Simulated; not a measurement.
# BSi (doublet): the correlation ladder at distance Si1–B2 = 3.613 Å, cc-pVDZ

Aim: climb from Hartree-Fock through coupled cluster and multireference methods for BSi (doublet) at one geometry and basis, and see what each rung misses.

Program: an electronic-structure code, Gaussian basis. Level of theory: cc-pVDZ, core rule «outside noble gas», up to 6 orbitals frozen. These are calculated values, not measurements.

To be run: UHF; CCSD(T) on ROHF; CCSD(T) on UHF; BCCD(T) on ROHF; CISD; CCSDT(Q) on ROHF; CCSDT(Q) on UHF; CASSCF and MRCISD+Q, 3 electrons in 3 orbitals; CASSCF and NEVPT2, 3 electrons in 3 orbitals; CASSCF and MRCISD+Q, 7 electrons in 8 orbitals; CASSCF and NEVPT2, 7 electrons in 8 orbitals; Full CI.

26 further runs of the same task are left out: 5 for a known fault of the program, 17 that didn't finish, 4 set aside as unsound or not needed.

## 1. What is computed

The geometry derives from a PBE0/def2-TZVP stationary point (not a proven minimum). One bond is set to the value named and the two fragments are kept rigid.

2 atoms, charge 0, spin multiplicity 2.

Atoms are counted from 1 here; the program's logs count them from 0.

No contacts short enough for the rule that draws bonds.

As a file:

```xyz
2
charge 0, multiplicity 2
Si    0.00000    0.00000    0.00000
B     0.00000    0.00000    3.61300
```

In the tables R marks a restricted open-shell determinant and U an unrestricted one; 'pair' is the active space of 3 electrons in 3 orbitals; 'valence' is the active space of 7 electrons in 8 orbitals; energies count from the table's Hartree-Fock row.

## 2. UHF

Input file in.yaml:

```yaml
crystal:
  periodic: [false, false, false]
  atoms:
    - {symbol: Si, position_ang: [0.000000, 0.000000, 0.000000]}
    - {symbol: B, position_ang: [0.000000, 0.000000, 3.613000]}
basis:
  gaussian: {orbitals: cc-pVDZ}
magnetization: {spin_polarized: true, initial_magnetization: 1}
hamiltonian: {xc: hf}
output: {orbitals: {seedname: orbitals}}
```

Command:

```console
> dft run in.yaml --threads 1 --pin off --events-out ev --progress --plain --max-ram 2393MiB
```

Output:

```text
Functional definition: HF
  name "HF"
  cite "Fock, Z. Phys. 61, 126 (1930) doi:10.1007/BF01340294"
  parent pbe
  exchange = exact_x
  correlation = 0
318 factors; integrals over basis functions are off by at most 3.5e-4 eV
mean field evaluation 1: about -8524.4215 eV, gradient 7.3e0 eV
mean field evaluation 2: about -8524.4345 eV, gradient 7.3e0 eV
mean field evaluation 4: about -8525.7598 eV, gradient 2.0e0 eV
mean field evaluation 8: about -8525.8107 eV, gradient 1.6e-1 eV
mean field evaluation 16: about -8527.4692 eV, gradient 3.9e-2 eV
mean field evaluation 32: about -8527.4695 eV, gradient 1.2e-1 eV
mean field evaluation 64: about -8527.4907 eV, gradient 1.8e-2 eV
mean field evaluation 96: about -8527.5246 eV, gradient 1.8e-1 eV
mean field evaluation 128: about -8522.0311 eV, gradient 9.9e0 eV
mean field evaluation 160: about -8527.5372 eV, gradient 6.5e-2 eV
mean field evaluation 192: about -8526.1395 eV, gradient 6.1e0 eV
mean field evaluation 224: about -8527.2349 eV, gradient 3.6e-1 eV
mean field evaluation 256: about -8527.1703 eV, gradient 6.2e-1 eV
mean field evaluation 288: about -8527.0556 eV, gradient 3.4e-1 eV
mean field evaluation 320: about -8525.7014 eV, gradient 7.5e0 eV
mean field evaluation 352: about -8527.4877 eV, gradient 1.4e-1 eV
mean field evaluation 384: about -8527.1814 eV, gradient 2.6e-1 eV
mean field evaluation 416: about -8525.8047 eV, gradient 5.3e-1 eV
mean field evaluation 448: about -8526.6434 eV, gradient 3.9e0 eV
mean field -8527.60775463 eV, -313.3838047624 hartree, gradient 4.0e-6 eV, S^2 1.775595; 11 other end points of the search recorded, 0 dependent functions left out
reference -8527.60775463 eV, -313.3838047624 hartree; 10, 9 occupied and 22, 23 virtual orbitals, 318 factors
Total energy: -8527.60775463 eV, -313.3838047624 hartree
```

Wall time 1.2 s (1 thread of Arm Neoverse V1, shared host).

From the report: ⟨S²⟩ of the determinant 1.776 (pure doublet: 0.75). The determinant is far from a pure spin state, so its energy mixes those of several spin states (harmless only where they are near-degenerate, as at dissociation).

## 3. CCSD(T) on ROHF

Input file in.yaml:

```yaml
crystal:
  periodic: [false, false, false]
  atoms:
    - {symbol: Si, position_ang: [0.000000, 0.000000, 0.000000]}
    - {symbol: B, position_ang: [0.000000, 0.000000, 3.613000]}
basis:
  gaussian: {orbitals: cc-pVDZ}
magnetization: {spin_polarized: false, initial_magnetization: 1}
correlation: {method: ccsd_t, electrons: outside_noble_gas}
output: {forces: true}
```

Launched as before.

Output, shortened:

```text
Functional definition: HF
  name "HF"
  cite "Fock, Z. Phys. 61, 126 (1930) doi:10.1007/BF01340294"
  parent pbe
[...]
318 factors; integrals over basis functions are off by at most 3.5e-4 eV
[...]
mean field -8525.84332674 eV, -313.3189632337 hartree, gradient 3.1e-6 eV, S^2 0.750000; 24 other end points of the search recorded, 0 dependent functions left out
[...]
determinant -8525.84332674 eV, -313.3189632337 hartree, with singles and doubles -8529.85533209 eV, -313.4664017106 hartree
determinant -8525.80388384 eV, -313.3175137338 hartree, with singles and doubles -8529.83408795 eV, -313.4656210030 hartree
determinant -8525.71034272 eV, -313.3140761608 hartree, with singles and doubles -8530.65228819 eV, -313.4956893073 hartree
determinant -8525.70175871 eV, -313.3137607043 hartree, with singles and doubles -8529.73751620 eV, -313.4620720568 hartree
[...]
unrestricted determinant -8527.60775463 eV, -313.3838047624 hartree, S^2 1.7756
6 core orbitals not correlated: weight in the atoms' cores, before any rotation towards them, 1.000 or more for the frozen orbitals, at most 0.000 for the correlated occupied ones
reference -8525.71034272 eV, -313.3140761608 hartree; 4, 3 occupied and 22, 23 virtual orbitals, 318 factors
second order -3.30573077 eV of doubles, -0.06557462 eV of singles
cycle   1  -5.07052587 eV  change   -3.8e-7 eV  update   3.8e-6
[...]
cycle  11  -5.07051667 eV  change    1.2e-6 eV  update   3.1e-7
perturbative correction -0.26550304 eV, -0.0097570569 hartree
WARN: these amplitudes may be one of several solutions (largest doubles amplitude 0.33, level shift 1.54 eV)
[...]
Total energy: -8531.04636243 eV, -313.5101712684 hartree
Atom 0 at     0.000000     0.000000     0.000000 Å, force    -0.000000    -0.000000     0.349592 eV/Å
Atom 1 at     0.000000     0.000000     3.613000 Å, force    -0.000000     0.000000    -0.349592 eV/Å
Dipole moment:     0.000000    -0.000000     0.034577 e Å
```

It took 7 s on 1 thread of Arm Neoverse V1, shared host.

From the report: correlation -5.3360 eV; T1 0.134; largest double amplitude 0.33. The report flags that the cluster equations may have other roots.

## 4. CCSD(T) on UHF

in.yaml: that of step 3 with these lines changed.

```diff
@@ -7,3 +7,3 @@
   gaussian: {orbitals: cc-pVDZ}
-magnetization: {spin_polarized: false, initial_magnetization: 1}
+magnetization: {spin_polarized: true, initial_magnetization: 1}
 correlation: {method: ccsd_t, electrons: outside_noble_gas}
```

The command is unchanged.

Output, shortened:

```text
Functional definition: HF
  name "HF"
  cite "Fock, Z. Phys. 61, 126 (1930) doi:10.1007/BF01340294"
  parent pbe
[...]
318 factors; integrals over basis functions are off by at most 3.5e-4 eV
[...]
mean field -8527.60775463 eV, -313.3838047624 hartree, gradient 1.4e-6 eV, S^2 1.775595; 39 other end points of the search recorded, 0 dependent functions left out
determinant -8527.60775463 eV, -313.3838047624 hartree, with singles and doubles -8530.97588012 eV, -313.5075810912 hartree
determinant -8527.51619825 eV, -313.3804401274 hartree, with singles and doubles -8530.89151606 eV, -313.5044807692 hartree
determinant -8527.49101735 eV, -313.3795147465 hartree, with singles and doubles -8530.86763019 eV, -313.5036029797 hartree
determinant -8527.48324829 eV, -313.3792292389 hartree, with singles and doubles -8530.85276994 eV, -313.5030568757 hartree
[...]
determinant -8525.80937569 eV, -313.3177155555 hartree, with singles and doubles -8530.63180085 eV, -313.4949364112 hartree
6 core orbitals not correlated: weight in the atoms' cores, before any rotation towards them, 1.000 or more for the frozen orbitals, at most 0.000 for the correlated occupied ones
reference -8527.60775463 eV, -313.3838047624 hartree; 4, 3 occupied and 22, 23 virtual orbitals, 318 factors
second order -2.24917003 eV of doubles, -0.00000000 eV of singles
cycle   1  -3.36850570 eV  change    1.2e-7 eV  update   3.7e-6
[...]
cycle  15  -3.36850447 eV  change    1.3e-8 eV  update   2.6e-8
perturbative correction -0.06143032 eV, -0.0022575226 hartree
[...]
Total energy: -8531.03768941 eV, -313.5098525409 hartree
Atom 0 at     0.000000     0.000000     0.000000 Å, force     0.000000     0.000000     0.233086 eV/Å
Atom 1 at     0.000000     0.000000     3.613000 Å, force     0.000000    -0.000000    -0.233086 eV/Å
Dipole moment:     0.000000     0.000000     0.152439 e Å
```

It took 11 s on 1 thread of Arm Neoverse V1, shared host.

From the report: ⟨S²⟩ of the determinant 1.776 (pure doublet: 0.75); correlation -3.4299 eV; T1 0.016; largest double amplitude 0.12. The determinant is far from a pure spin state, so its energy mixes those of several spin states (harmless only where they are near-degenerate, as at dissociation).

## 5. BCCD(T) on ROHF

Input file in.yaml:

```yaml
crystal:
  periodic: [false, false, false]
  atoms:
    - {symbol: Si, position_ang: [0.000000, 0.000000, 0.000000]}
    - {symbol: B, position_ang: [0.000000, 0.000000, 3.613000]}
basis:
  gaussian: {orbitals: cc-pVDZ}
magnetization: {spin_polarized: false, initial_magnetization: 1}
correlation: {method: bccd_t, electrons: outside_noble_gas}
```

The command is unchanged.

Output, shortened:

```text
Functional definition: HF
  name "HF"
  cite "Fock, Z. Phys. 61, 126 (1930) doi:10.1007/BF01340294"
  parent pbe
[...]
318 factors; integrals over basis functions are off by at most 3.5e-4 eV
[...]
mean field -8525.84332674 eV, -313.3189632337 hartree, gradient 3.1e-6 eV, S^2 0.750000; 24 other end points of the search recorded, 0 dependent functions left out
[...]
determinant -8525.84332674 eV, -313.3189632337 hartree, with singles and doubles -8529.85533209 eV, -313.4664017106 hartree
determinant -8525.80388384 eV, -313.3175137338 hartree, with singles and doubles -8529.83408795 eV, -313.4656210030 hartree
determinant -8525.71034272 eV, -313.3140761608 hartree, with singles and doubles -8530.65228819 eV, -313.4956893073 hartree
determinant -8525.70175871 eV, -313.3137607043 hartree, with singles and doubles -8529.73751620 eV, -313.4620720568 hartree
[...]
determinant -8522.62718953 eV, -313.2007723709 hartree, with singles and doubles -8528.10707972 eV, -313.4021546213 hartree
determinant -8525.71034272 eV, -313.3140761608 hartree, with singles and doubles -8530.78086821 eV, -313.5004145357 hartree
unrestricted determinant -8527.60775463 eV, -313.3838047624 hartree, S^2 1.7756
6 core orbitals not correlated: weight in the atoms' cores, before any rotation towards them, 1.000 or more for the frozen orbitals, at most 0.000 for the correlated occupied ones
reference -8525.71034272 eV, -313.3140761608 hartree; 4, 3 occupied and 22, 23 virtual orbitals, 318 factors
second order -3.30573077 eV of doubles, -0.06557462 eV of singles
cycle   1  -5.19328232 eV  change   -1.2e-1 eV  update   6.0e-2
[...]
cycle  21  -5.19951912 eV  change    1.1e-6 eV  update   2.7e-6
perturbative correction -0.08210013 eV, -0.0030171241 hartree
WARN: these amplitudes may be one of several solutions (largest doubles amplitude 0.12, level shift 1.54 eV)
Total energy: -8530.99196197 eV, -313.5081720883 hartree
```

Run time: 7.5 s. Hardware: 1 thread of Arm Neoverse V1, shared host.

From the report: correlation -5.2816 eV; largest double amplitude 0.12. The report flags that the cluster equations may have other roots.

## 6. CISD

in.yaml: that of step 5 with these lines changed.

```diff
@@ -8,2 +8,2 @@
 magnetization: {spin_polarized: false, initial_magnetization: 1}
-correlation: {method: bccd_t, electrons: outside_noble_gas}
+correlation: {active_space: {ras: {orbitals: [3, 1, 22], electrons: 7, max_holes: 2, max_particles: 2}, fixed_orbitals: true}}
```

Launched as before.

Output, shortened:

```text
Functional definition: HF
  name "HF"
  cite "Fock, Z. Phys. 61, 126 (1930) doi:10.1007/BF01340294"
  parent pbe
[...]
318 factors; integrals over basis functions are off by at most 3.5e-4 eV
[...]
mean field -8525.84332674 eV, -313.3189632337 hartree, gradient 3.1e-6 eV, S^2 0.750000; 18 other end points of the search recorded, 0 dependent functions left out
reference -8525.84332674 eV, -313.3189632337 hartree; 10, 9 occupied and 22, 23 virtual orbitals, 318 factors
state -8529.44456252 eV, -313.4513062075 hartree
Total energy: -8529.44456252 eV, -313.4513062075 hartree
```

Run time: 1.7 s. Hardware: 1 thread of Arm Neoverse V1, shared host.

From the report: 3,202 determinants.

## 7. CCSDT(Q) on ROHF

in.yaml: that of step 6 with these lines changed.

```diff
@@ -8,2 +8,2 @@
 magnetization: {spin_polarized: false, initial_magnetization: 1}
-correlation: {active_space: {ras: {orbitals: [3, 1, 22], electrons: 7, max_holes: 2, max_particles: 2}, fixed_orbitals: true}}
+correlation: {method: ccsdt_q, electrons: outside_noble_gas}
```

Launched as before.

Output, shortened:

```text
Functional definition: HF
  name "HF"
  cite "Fock, Z. Phys. 61, 126 (1930) doi:10.1007/BF01340294"
  parent pbe
[...]
566 factors; integrals over basis functions are off by at most 1.6e-7 eV
[...]
mean field -8525.84334888 eV, -313.3189640471 hartree, gradient 3.1e-6 eV, S^2 0.750000; 23 other end points of the search recorded, 0 dependent functions left out
[...]
determinant -8525.84334888 eV, -313.3189640471 hartree, with singles and doubles -8529.85536454 eV, -313.4664029034 hartree
determinant -8525.80390328 eV, -313.3175144481 hartree, with singles and doubles -8529.83412657 eV, -313.4656224220 hartree
determinant -8525.71034949 eV, -313.3140764096 hartree, with singles and doubles -8530.65230225 eV, -313.4956898238 hartree
determinant -8525.70179616 eV, -313.3137620806 hartree, with singles and doubles -8529.73756789 eV, -313.4620739562 hartree
[...]
determinant -8522.62711366 eV, -313.2007695830 hartree, with singles and doubles -8528.10704951 eV, -313.4021535107 hartree
determinant -8525.71034949 eV, -313.3140764096 hartree, with singles and doubles -8530.78088769 eV, -313.5004152517 hartree
unrestricted determinant -8527.60776875 eV, -313.3838052816 hartree, S^2 1.7756
6 core orbitals not correlated: weight in the atoms' cores, before any rotation towards them, 1.000 or more for the frozen orbitals, at most 0.000 for the correlated occupied ones
reference -8525.71034949 eV, -313.3140764096 hartree; 4, 3 occupied and 22, 23 virtual orbitals, 566 factors
second order -3.30575935 eV of doubles, -0.06557429 eV of singles
cycle   1  -5.07053617 eV  change    2.0e-6 eV  update   6.2e-2
[...]
cycle  49  -5.38944107 eV  change   -5.3e-8 eV  update   5.7e-7
perturbative correction -0.02218092 eV, -0.0008151336 hartree
WARN: these amplitudes may be one of several solutions (largest doubles amplitude 0.48, level shift 1.54 eV)
Total energy: -8531.12197147 eV, -313.5129498495 hartree
```

It took 24 s on 1 thread of Arm Neoverse V1, shared host.

From the report: correlation -5.4116 eV; T1 0.072; largest double amplitude 0.48. The report flags that the cluster equations may have other roots.

## 8. CCSDT(Q) on UHF

in.yaml: that of step 7 with these lines changed.

```diff
@@ -7,3 +7,3 @@
   gaussian: {orbitals: cc-pVDZ}
-magnetization: {spin_polarized: false, initial_magnetization: 1}
+magnetization: {spin_polarized: true, initial_magnetization: 1}
 correlation: {method: ccsdt_q, electrons: outside_noble_gas}
```

The command is unchanged.

Output, shortened:

```text
Functional definition: HF
  name "HF"
  cite "Fock, Z. Phys. 61, 126 (1930) doi:10.1007/BF01340294"
  parent pbe
[...]
566 factors; integrals over basis functions are off by at most 1.6e-7 eV
[...]
mean field -8527.60776875 eV, -313.3838052816 hartree, gradient 1.3e-6 eV, S^2 1.775596; 42 other end points of the search recorded, 0 dependent functions left out
determinant -8527.60776875 eV, -313.3838052816 hartree, with singles and doubles -8530.97590173 eV, -313.5075818853 hartree
determinant -8527.51620944 eV, -313.3804405387 hartree, with singles and doubles -8530.89153771 eV, -313.5044815648 hartree
determinant -8527.49102839 eV, -313.3795151525 hartree, with singles and doubles -8530.86765127 eV, -313.5036037543 hartree
determinant -8527.48326596 eV, -313.3792298881 hartree, with singles and doubles -8530.85279510 eV, -313.5030578004 hartree
[...]
determinant -8527.10693276 eV, -313.3653998981 hartree, with singles and doubles -8530.47606295 eV, -313.4892131491 hartree
determinant -8525.80938316 eV, -313.3177158299 hartree, with singles and doubles -8530.63181953 eV, -313.4949370980 hartree
6 core orbitals not correlated: weight in the atoms' cores, before any rotation towards them, 1.000 or more for the frozen orbitals, at most 0.000 for the correlated occupied ones
reference -8527.60776875 eV, -313.3838052816 hartree; 4, 3 occupied and 22, 23 virtual orbitals, 566 factors
second order -2.24917727 eV of doubles, -0.00000000 eV of singles
cycle   1  -2.94395994 eV  change   -6.9e-1 eV  update   8.6e-2
[...]
cycle  11  -3.51903495 eV  change   -9.6e-8 eV  update   1.2e-7
perturbative correction -0.05323759 eV, -0.0019564454 hartree
WARN: the results are in doubt because among natural orbitals the method converges to other amplitudes
Total energy: -8531.18004130 eV, -313.5150838762 hartree
In doubt: among natural orbitals the method converges to other amplitudes
```

Wall time 31 s (1 thread of Arm Neoverse V1, shared host).

From the report: ⟨S²⟩ of the determinant 1.776 (pure doublet: 0.75); correlation -3.5723 eV; T1 0.037; largest double amplitude 0.31. The determinant is far from a pure spin state, so its energy mixes those of several spin states (harmless only where they are near-degenerate, as at dissociation). Mind the lines of doubt at the end of the log.

## 9. CASSCF and MRCISD+Q, 3 electrons in 3 orbitals

Input file in.yaml:

```yaml
crystal:
  periodic: [false, false, false]
  atoms:
    - {symbol: Si, position_ang: [0.000000, 0.000000, 0.000000]}
    - {symbol: B, position_ang: [0.000000, 0.000000, 3.613000]}
basis:
  gaussian: {orbitals: cc-pVDZ}
magnetization: {spin_polarized: false, initial_magnetization: 1}
correlation: {method: fic_mrcisd_q, electrons: outside_noble_gas, active_space: {window: {electrons: 3, orbitals: 3}}}
```

Same command.

Output, shortened:

```text
Functional definition: HF
  name "HF"
  cite "Fock, Z. Phys. 61, 126 (1930) doi:10.1007/BF01340294"
  parent pbe
[...]
318 factors; integrals over basis functions are off by at most 3.5e-4 eV
[...]
mean field -8525.84332674 eV, -313.3189632337 hartree, gradient 3.1e-6 eV, S^2 0.750000; 18 other end points of the search recorded, 0 dependent functions left out
reference -8525.84332674 eV, -313.3189632337 hartree; 10, 9 occupied and 22, 23 virtual orbitals, 318 factors
state -8527.43664865 eV, -313.3775167339 hartree
contracted CI cycle   1: correlation 0.00000000 eV, 0.0000000000 hartree, residual 1.03e1 eV
contracted CI cycle   2: correlation -3.22299120 eV, -0.1184427419 hartree, residual 1.87e0 eV
contracted CI cycle   3: correlation -3.35067815 eV, -0.1231351510 hartree, residual 5.47e-1 eV
contracted CI cycle   4: correlation -3.36020265 eV, -0.1234851697 hartree, residual 1.67e-1 eV
[...]
contracted CI cycle  12: correlation -4.09569740 eV, -0.1505141032 hartree, residual 3.21e-3 eV
contracted CI cycle  13: correlation -4.09569779 eV, -0.1505141175 hartree, residual 1.70e-3 eV
contracted CI cycle  14: correlation -4.09569788 eV, -0.1505141211 hartree, residual 7.97e-4 eV
contracted CI cycle  15: correlation -4.09569791 eV, -0.1505141219 hartree, residual 3.18e-4 eV
contracted CI cycle  16: correlation -4.09569791 eV, -0.1505141220 hartree, residual 1.33e-4 eV
state -8526.11228404 eV, -313.3288472321 hartree; corrected -8531.24369657 eV, -313.5174231645 hartree
state -8526.11228404 eV, -313.3288472321 hartree; corrected -8531.24369657 eV, -313.5174231645 hartree
the orbitals are reached from a further start. From the first start the search ends at -8527.43664726 eV, -313.3775166828 hartree
WARN: the results are in doubt because another end's mean lies 1.324 eV lower, and its corrected mean 0.030 eV higher
Total energy: -8531.24369657 eV, -313.5174231645 hartree
In doubt: another end's mean lies 1.324 eV lower, and its corrected mean 0.030 eV higher
```

Wall time 3.4 s (1 thread of Arm Neoverse V1, shared host).

From the report: 2 determinants; active occupations 1.95, 1.00, 0.05. The program marks this result as in doubt; its last lines say why.

## 10. CASSCF and NEVPT2, 3 electrons in 3 orbitals

in.yaml: that of step 9 with these lines changed.

```diff
@@ -8,2 +8,2 @@
 magnetization: {spin_polarized: false, initial_magnetization: 1}
-correlation: {method: fic_mrcisd_q, electrons: outside_noble_gas, active_space: {window: {electrons: 3, orbitals: 3}}}
+correlation: {method: sc_nevpt2, electrons: outside_noble_gas, active_space: {window: {electrons: 3, orbitals: 3}}}
```

The command is unchanged.

Output, shortened:

```text
Functional definition: HF
  name "HF"
  cite "Fock, Z. Phys. 61, 126 (1930) doi:10.1007/BF01340294"
  parent pbe
[...]
318 factors; integrals over basis functions are off by at most 3.5e-4 eV
[...]
mean field -8525.84332674 eV, -313.3189632337 hartree, gradient 3.1e-6 eV, S^2 0.750000; 18 other end points of the search recorded, 0 dependent functions left out
reference -8525.84332674 eV, -313.3189632337 hartree; 10, 9 occupied and 22, 23 virtual orbitals, 318 factors
state -8527.43664865 eV, -313.3775167339 hartree
state -8527.43664865 eV, -313.3775167339 hartree; corrected -8529.95261406 eV, -313.4699767570 hartree
state -8526.11228404 eV, -313.3288472321 hartree
state -8526.11228404 eV, -313.3288472321 hartree; corrected -8529.06007763 eV, -313.4371766485 hartree
state -8527.43664865 eV, -313.3775167339 hartree; corrected -8529.95261406 eV, -313.4699767570 hartree
Total energy: -8529.95261406 eV, -313.4699767570 hartree
```

Run time: 2.8 s. Hardware: 1 thread of Arm Neoverse V1, shared host.

From the report: 5 determinants; active occupations 1.49, 1.00, 0.51.

(Continued in part 2 of 2.)
